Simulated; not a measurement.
We consider CsCl-type TlBr, described by r²SCAN0 (plane waves, PAW).

Settings: plane-wave cutoff 520 eV, 6×6×6 k mesh, Fermi–Dirac smearing 0.01 eV, scalar-relativistic PAW data made under PBE.

A third-order Birch–Murnaghan fit to the energies gives V0 = 31.990 Å³/atom, B0 = 24.1 GPa, B′ = 5.1.

```tsv
V (Å³/atom)	P (GPa)
30.142	1.670
31.189	___
31.879	___
32.789	___
33.589	___
```

Estimate the withheld pressures from this fit; the answers are the runs' own values.


- 31.189, P (GPa): 0.653
- 31.879, P (GPa): 0.085
- 32.789, P (GPa): -0.558
- 33.589, P (GPa): -1.037

The formula P = (3/2) B0 (x^(7/3) − x^(5/3)) [1 + (3/4)(B′ − 4)(x^(2/3) − 1)] with x = V0/V meets the computed pressures within 0.01 GPa when these rounded values are put in.

Measured, for comparison: equilibrium volume per atom 31.62 Å³/atom (temperature not stated, no zero-point or thermal correction; as tabulated in Du and Singh (2010), arXiv:1001.5458). Computed (rounded) less measured: equilibrium volume per atom +1.2 %.

Spin–orbit coupling is not included; it can shift volumes and moduli of such heavy elements.

The computed numbers hold no vibrational or temperature effects.
